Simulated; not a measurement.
**C₃H₆Cl₂: up Jacob's ladder to CCSD(T)**

Aim: compute C₃H₆Cl₂ with functionals from several rungs and with coupled cluster, and see how far each lands from CCSD(T) at the basis-set limit for the atomisation energy.

The runs use an electronic-structure code, Gaussian basis; functionals in def2-TZVPP, the program's frozen cores in correlated methods.

Levels to be run: LDA (SPW92), PBE-D4, revPBE-D4, BLYP-D4, r2SCAN-D4, B97M-V, PBE0-D4, B3LYP-D4, r2SCANh-D4, r2SCAN0-D4, HSE06-D4, BHLYP-D4, CAM-B3LYP-D4, LC-ωPBE, ωB97X-V, ωB97M-V, B2PLYP, PBE-QIDH; CCSD(T)/def2-SVP; CCSD(T)/def2-TZVPP; MP2/def2-QZVPP; extrapolation to the limit; RPA on PBE.

## Step 1: Structure used throughout

The geometry comes from an earlier relaxation with PBE0-D4 in a triple-zeta def2 set; it is a stationary point, not always the lowest conformer.

SMILES `ClCCCCl`, 11 atoms, charge 0, spin multiplicity 1.

Atoms are counted from 1 here; the program's logs count them from 0.

Bond lengths: Cl1–C2 1.782 Å, C2–C3 1.511 Å, C2–H6 1.091 Å, C2–H7 1.088 Å, C3–C4 1.512 Å, C3–H8 1.095 Å, C3–H9 1.093 Å, C4–Cl5 1.788 Å, C4–H10 1.089 Å, C4–H11 1.090 Å. Angles: Cl1–C2–C3 110.9°, Cl1–C2–H6 106.8°, Cl1–C2–H7 107.0°, C3–C2–H6 111.5°, C3–C2–H7 111.5°, H6–C2–H7 108.9°, C2–C3–C4 112.8°, C2–C3–H8 109.3°, C2–C3–H9 109.8°, C4–C3–H8 107.8°, C4–C3–H9 109.9°, H8–C3–H9 107.2°, C3–C4–Cl5 112.2°, C3–C4–H10 110.9°, C3–C4–H11 111.8°, Cl5–C4–H10 106.4°, Cl5–C4–H11 106.4°, H10–C4–H11 108.8°.

Geometry (Å):

```xyz
11
C3H6Cl2
Cl    1.4082    2.3862   -0.2871
C     0.3959    1.0975    0.4119
C     0.2755   -0.0704   -0.5400
C    -0.5371   -1.2100    0.0324
Cl   -2.2407   -0.7496    0.3172
H     0.8658    0.8013    1.3504
H    -0.5759    1.5374    0.6279
H     1.2750   -0.4548   -0.7691
H    -0.1650    0.2642   -1.4820
H    -0.5578   -2.0552   -0.6537
H    -0.1438   -1.5465    0.9922
```

## Step 2: LDA

This LDA is Slater exchange with PW92 correlation.

The input, in.yaml:

```yaml
crystal:
  periodic: [false, false, false]
  atoms:
    - {symbol: Cl, position_ang: [1.408210, 2.386194, -0.287119]}
    - {symbol: C, position_ang: [0.395898, 1.097545, 0.411906]}
    - {symbol: C, position_ang: [0.275519, -0.070375, -0.539952]}
    - {symbol: C, position_ang: [-0.537143, -1.210021, 0.032371]}
    - {symbol: Cl, position_ang: [-2.240740, -0.749632, 0.317153]}
    - {symbol: H, position_ang: [0.865846, 0.801263, 1.350402]}
    - {symbol: H, position_ang: [-0.575942, 1.537363, 0.627946]}
    - {symbol: H, position_ang: [1.274967, -0.454842, -0.769137]}
    - {symbol: H, position_ang: [-0.165004, 0.264250, -1.482044]}
    - {symbol: H, position_ang: [-0.557832, -2.055208, -0.653680]}
    - {symbol: H, position_ang: [-0.143777, -1.546539, 0.992165]}
basis:
  gaussian: {orbitals: def2-TZVPP}
hamiltonian: {xc: lda}
output: {orbitals: {seedname: orbitals}}
```

Command:

```
$ dft run in.yaml --threads 4 --pin off --events-out ev --progress --plain --max-ram 10444MiB
```

Further steps of the session: PBE-D4 (GGA); revPBE-D4 (GGA); BLYP-D4 (GGA); r2SCAN-D4 (meta-GGA); B97M-V (meta-GGA); PBE0-D4 (hybrid); B3LYP-D4 (hybrid); r2SCANh-D4 (hybrid); r2SCAN0-D4 (hybrid); HSE06-D4 (hybrid); BHLYP-D4 (hybrid); CAM-B3LYP-D4 (range-separated); LC-ωPBE (range-separated); ωB97X-V (range-separated); ωB97M-V (range-separated); B2PLYP (double hybrid); PBE-QIDH (double hybrid); CCSD(T) in def2-SVP; CCSD(T) in def2-TZVPP; MP2 in def2-QZVPP; RPA on PBE orbitals.

**Question.** What will the summary of the whole plan be? Wanted: atomisation energy, CCSD(T)/CBS; farthest beyond LDA; mean size of error, GGA; mean size of error, meta-GGA; mean size of error, hybrid; mean size of error, range-separated; mean size of error, double hybrid; gap, smallest and largest; T1 diagnostic.

As calculated:

```
                               quantity                                                                                                  value
        atomisation energy, CCSD(T)/CBS                                                                                          4038.4 kJ/mol
 functionals within 20.2 kJ/mol (0.5 %)  revPBE-D4, r2SCAN-D4, B97M-V, B3LYP-D4, r2SCANh-D4, CAM-B3LYP-D4, LC-ωPBE, ωB97X-V, ωB97M-V, PBE-QIDH
                    farthest beyond LDA                                                                               BHLYP-D4 (-113.4 kJ/mol)
                mean size of error, GGA                                                                                            42.6 kJ/mol
           mean size of error, meta-GGA                                                                                            13.0 kJ/mol
             mean size of error, hybrid                                                                                            40.2 kJ/mol
    mean size of error, range-separated                                                                                             9.1 kJ/mol
      mean size of error, double hybrid                                                                                            28.5 kJ/mol
              gap, smallest and largest                                                              6.30 eV (LDA (SPW92)), 13.93 eV (LC-ωPBE)
                          T1 diagnostic                                                                                                 0.0087
triples share of the correlation energy                                                                                                  4.0 %
```

**Reading.** LDA overbinds by 592.4 kJ/mol (15 %). PBE-D4 misses by +93.1 kJ/mol. Double hybrids carry the basis error of their MP2 part in triple zeta, and no dispersion term here, so their miss is partly the set-up's. The rungs range-separated, meta-GGA miss on average by less than the doubt on the reference (20.2 kJ/mol), so they tie. The reference freezes the cores and leaves out relativity and excitations past (T), so misses under about 20.2 kJ/mol can't be ranked. Hartree-Fock recovers 74 % of the binding; the rest is correlation. CCSD(T) in def2-SVP is off by -192.5 kJ/mol, so the small basis spoils what the method gains. Orbital gaps span 6.3 to 13.9 eV; exact exchange widens them. Against the measured enthalpy of formation, CCSD(T)/CBS is off by +0.7 kJ/mol and PBE-D4 by -92.5 kJ/mol. Left out at every level are anharmonicity, which would lower the calculated values a little, and the spin-orbit lowering of the Cl, C atoms, which would raise them by several kJ/mol an atom or more for Cl, Br and I; core-valence correlation, missing in the reference, would lower it.

**Sources of the measured values.**

From CRC Handbook of Chemistry and Physics, for the gas of C3H6Cl2 at 298.15 K: enthalpy of formation -159.2 kJ/mol.

Timing: 23 of the runs behind this (inputs of 11 atoms) took 1.4 s to 2.8 min of wall time each (median 5.5 s), on 4 threads of Arm Neoverse V1. Among them: revPBE-D4/def2-TZVPP single point, 2 s; LC-wPBE/def2-TZVPP single point, 2.7 s; CCSD(T)/def2-SVP single point, 4.9 s; r2SCAN0-D4/def2-TZVPP single point, 6 s; wB97M-V/def2-TZVPP single point, 12 s; CCSD(T)/def2-TZVPP single point, 2.8 min. This isn't a like-for-like benchmark. The hosts were shared, and the program was a development build.
